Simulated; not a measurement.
**The cluster Zr2Si2: a short trajectory**

What does the cluster Zr2Si2 do in its first 10 fs with a Nosé-Hoover thermostat, with the temperature set to 1500 K?

Computed with an electronic-structure code, Gaussian basis. Level: PBE/def2-SVP.

**1. The relaxed structure**

The geometry comes from an earlier relaxation with B3LYP-D4/def2-SVP; it is a stationary point. Zr takes the def2 core potential; no spin-orbit term is included.

4 atoms, charge 0, spin multiplicity 1.

Atoms are counted from 1 here; the program's logs count them from 0.

Bond lengths: Zr1–Si3 2.515 Å, Zr1–Si4 2.515 Å, Zr2–Si3 2.515 Å, Zr2–Si4 2.515 Å. Angles: Si3–Zr1–Si4 64.0°, Si3–Zr2–Si4 64.0°, Zr1–Si3–Zr2 68.1°, Zr1–Si4–Zr2 68.1°.

**2. The run**

in.yaml reads:

```yaml
crystal:
  periodic: [false, false, false]
  atoms:
    - {symbol: Zr, position_ang: [-0.045234, 1.488546, -0.638091]}
    - {symbol: Zr, position_ang: [0.081353, -1.307901, -0.952774]}
    - {symbol: Si, position_ang: [1.313638, -0.034165, 0.832046]}
    - {symbol: Si, position_ang: [-1.349747, -0.146479, 0.758819]}
basis:
  gaussian: {orbitals: def2-SVP}
magnetization: {spin_polarized: true, initial_magnetization: 0}
hamiltonian: {xc: {name: PBE}}
md: {timestep: 0.5 fs, n_steps: 20, ensemble: nvt_nose_hoover, temperature: 1500, initial_velocities: maxwell_boltzmann, seed: 824}
scf: {omitted_lower_state_checks: [starts]}
```

Run with:

```
dft run in.yaml --threads 2 --pin off --events-out ev --progress --plain --max-ram 4352MiB
```

What it wrote, shortened:

```text
Functional definition: PBE
  name "PBE"
  cite "Perdew, Burke & Ernzerhof, Phys. Rev. Lett. 77, 3865 (1996) doi:10.1103/PhysRevLett.77.3865"
  parent pbe
[...]
948 factors; their error is unknown
[...]
mean field -18300.17367218 eV, -672.5189781494 hartree, gradient 2.4e-8 eV, S^2 0.033587; 1 other end points of the search recorded, 0 dependent functions left out
[...]
reference -18300.17371232 eV, -672.5189796246 hartree; 26, 26 occupied and 72, 72 virtual orbitals, 948 factors
md step     0: t =     0.00 fs  T =  1500.0 K  F+E_penalty+E_count = -18300.17367218 eV  E_kin = 0.387780 eV  conserved = -18299.78589218 eV  (205 SCF iters)
[...]
md step     5: t =     2.50 fs  T =  1485.9 K  F+E_penalty+E_count = -18300.17001483 eV  E_kin = 0.384123 eV  conserved = -18299.78589186 eV  (93 SCF iters)
[...]
md step    10: t =     5.00 fs  T =  1410.5 K  F+E_penalty+E_count = -18300.15051824 eV  E_kin = 0.364637 eV  conserved = -18299.78588761 eV  (98 SCF iters)
[...]
md step    15: t =     7.50 fs  T =  1281.0 K  F+E_penalty+E_count = -18300.11701022 eV  E_kin = 0.331169 eV  conserved = -18299.78588007 eV  (155 SCF iters)
[...]
md step    19: t =     9.50 fs  T =  1147.1 K  F+E_penalty+E_count = -18300.08231580 eV  E_kin = 0.296546 eV  conserved = -18299.78587126 eV  (154 SCF iters)
[...]
md step    20: t =    10.00 fs  T =  1110.5 K  F+E_penalty+E_count = -18300.07283331 eV  E_kin = 0.287089 eV  conserved = -18299.78586875 eV  (40 SCF iters)
Total energy: -18300.07287332 eV, -672.5152738595 hartree
Atom 0 at    -0.020850     1.500570    -0.639889 Å, force    -0.849734     0.107584    -0.303065 eV/Å
Atom 1 at     0.087971    -1.321046    -0.962109 Å, force    -0.396126     0.137304     0.037341 eV/Å
Atom 2 at     1.208424     0.004408     0.793086 Å, force     0.897041    -0.450483     0.890894 eV/Å
Atom 3 at    -1.345228    -0.181410     0.833942 Å, force     0.348819     0.205595    -0.625170 eV/Å
Dipole moment:     0.068510     0.121413    -1.055119 e Å
Checks for a lower state left out: starts
```

It took 6 min on 2 threads of Arm Neoverse V1, shared host.

**3. The trajectory**

Every 1 steps, with energies from the start:

```
time (fs)  T (K)  potential (meV)  conserved (meV)  Zr1–Si3 (Å)
      0.0   1500              0.0             0.00        2.515
      0.5   1502             -0.6             0.00        2.509
      1.0   1502             -0.5             0.00        2.504
      1.5   1499              0.2             0.00        2.498
      2.0   1494              1.6             0.00        2.492
      2.5   1486              3.7             0.00        2.487
      3.0   1476              6.3             0.00        2.481
      3.5   1463              9.6             0.00        2.475
      4.0   1448             13.5             0.00        2.470
      4.5   1430             18.1             0.00        2.464
      5.0   1410             23.2             0.00        2.459
      5.5   1389             28.8             0.01        2.453
      6.0   1365             35.0             0.01        2.448
      6.5   1339             41.8             0.01        2.443
      7.0   1311             49.0             0.01        2.438
      7.5   1281             56.7             0.01        2.433
      8.0   1250             64.8             0.01        2.428
      8.5   1217             73.3             0.02        2.423
      9.0   1183             82.2             0.02        2.418
      9.5   1147             91.4             0.02        2.413
     10.0   1111            100.8             0.02        2.409
```

Positions (Å) and forces (eV/Å) at 10.0 fs:

```xyz
4

Zr   -0.021    1.501   -0.640   -0.850    0.108   -0.303
Zr    0.088   -1.321   -0.962   -0.396    0.137    0.037
Si    1.208    0.004    0.793    0.897   -0.450    0.891
Si   -1.345   -0.181    0.834    0.349    0.206   -0.625
```

**4. Outcome**

```
                              quantity                             value
                                length                20 steps of 0.5 fs
     temperature, first and last frame                      1500, 1111 K
              temperature, second half  mean 1273 K, from 1111 to 1410 K
                swing of the potential                           101 meV
largest change of the conserved energy                          0.02 meV
                      range of Zr1–Si3                  2.409 to 2.515 Å
```

The temperature starts at 1500 K and ranges from 1111 to 1502 K; in so small a system it swings widely. The conserved energy moves by 0.02 meV, 0.0 % of the potential's swing, so the step is short enough for this stretch. Zr1–Si3 swings most, by 0.11 Å; no bond breaks. A run of 10 fs gives no averages.
